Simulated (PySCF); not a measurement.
## Computed and published core binding energies of `O`

Measured values to reproduce (core binding energies): O 1s of O1 539.70 eV [1]; O 1s of O1 539.70 eV [3]; O 1s of O1 539.90 eV [5]; O 1s of O1 539.90 eV [6]; O 1s of O1 539.90 eV [7]; O 1s of O1 539.92 eV [8]. Sources and the comparison follow the method.

Species: H₂O.
Z-matrix (Å and degrees, PBE0-D3(BJ)/def2-SVP geometry), rows numbered from 1:
```
O 
H   1  0.9626
H   1  0.9626  2  103.19
```

Level of theory: PySCF, delta-SCF UKS SCAN, pcX-2 on the ionised atom, pcseg-1 elsewhere, spin-free X2C. Vertical ΔSCF values, vacuum level as zero.

| atom | environment | level | this calculation (eV) | reference (eV) | difference (eV) | source |
| --- | --- | --- | --- | --- | --- | --- |
| O1 | water oxygen | O 1s | 539.78 | 539.70 | +0.08 | [1] |
| O1 | water oxygen | O 1s | 539.78 | 539.70 | +0.08 | [2] |
| O1 | water oxygen | O 1s | 539.78 | 539.70 | +0.08 | [3] |
| O1 | water oxygen | O 1s | 539.78 | 539.87 | -0.09 | [4] |
| O1 | water oxygen | O 1s | 539.78 | 539.90 | -0.12 | [5] |
| O1 | water oxygen | O 1s | 539.78 | 539.90 | -0.12 | [6] |
| O1 | water oxygen | O 1s | 539.78 | 539.90 | -0.12 | [7] |
| O1 | water oxygen | O 1s | 539.78 | 539.92 | -0.14 | [8] |
| O1 | water oxygen | O 1s | 539.78 | 540.01 | -0.23 | [9] |
| O1 | water oxygen | O 1s | 539.78 | 541.87 | -2.09 | [10] |

[1] measured, gas; CORE65 (Golze, Keller, Rinke, J. Phys. Chem. Lett. 2020, 11, 1840), as tabulated in Jana, Herbert, J. Chem. Phys. 2023, 158, 094111, SI
[2] computed, CVS-FCI/ACVQZ, gas; Reference energies for non-relativistic core ionization potentials, arXiv:2604.05920 Note: vertical, non-relativistic; basis ACVQZ (aug-cc-pCVXZ family as the paper defines it).
[3] measured, gas; Reference energies for non-relativistic core ionization potentials, arXiv:2604.05920
[4] computed, CVS-FCI/ACVTZ, gas; Reference energies for non-relativistic core ionization potentials, arXiv:2604.05920 Note: vertical, non-relativistic; basis ACVTZ (aug-cc-pCVXZ family as the paper defines it).
[5] measured, gas; Besley, J. Chem. Theory Comput. 2021, 17, 3644 (DFT calculations of core-electron binding energies at the K-edge of heavier elements)
[6] measured, gas; Chong, Molecules 2021, 26, 1947 (electron spectra of vapor-phase indole and four azaindoles)
[7] measured, gas; Zheng, Zhang, Jin, Southworth, Cheng, Phys. Chem. Chem. Phys. 2022, 24, 13587
[8] measured, gas; Arias-Martinez, Cunha, Oosterbaan, Lee, Head-Gordon, Phys. Chem. Chem. Phys. 2022, 24, 20728 (arXiv:2204.13056)
[9] computed, CVS-ΔCCSD(T)+ΔCVS, SFX2C-1e, CBS(cc-pCVXZ, X=T,Q,5), gas; Zheng, Zhang, Jin, Southworth, Cheng, Phys. Chem. Chem. Phys. 2022, 24, 13587
[10] computed, CVS-FCI/ACVDZ, gas; Reference energies for non-relativistic core ionization potentials, arXiv:2604.05920 Note: vertical, non-relativistic; basis ACVDZ (aug-cc-pCVXZ family as the paper defines it).

Problem. How well does this level of theory reproduce the measurements here?

Solution. Over the 3 different measured values (1 distinct line) the mean signed difference is -0.06 eV, the mean unsigned one 0.11 eV and the largest 0.14 eV; the computed references in the table aren't counted. The calculation is vertical and has no vibrational structure, and measured positions depend on the energy calibration.

Geometry: PBE0-D3(BJ)/def2-SVP; no solvent, vibrations or thermal averaging.

Run time: the PySCF run behind this (3 atoms in its input) took 0.8 s of wall time on one thread (processor not recorded).
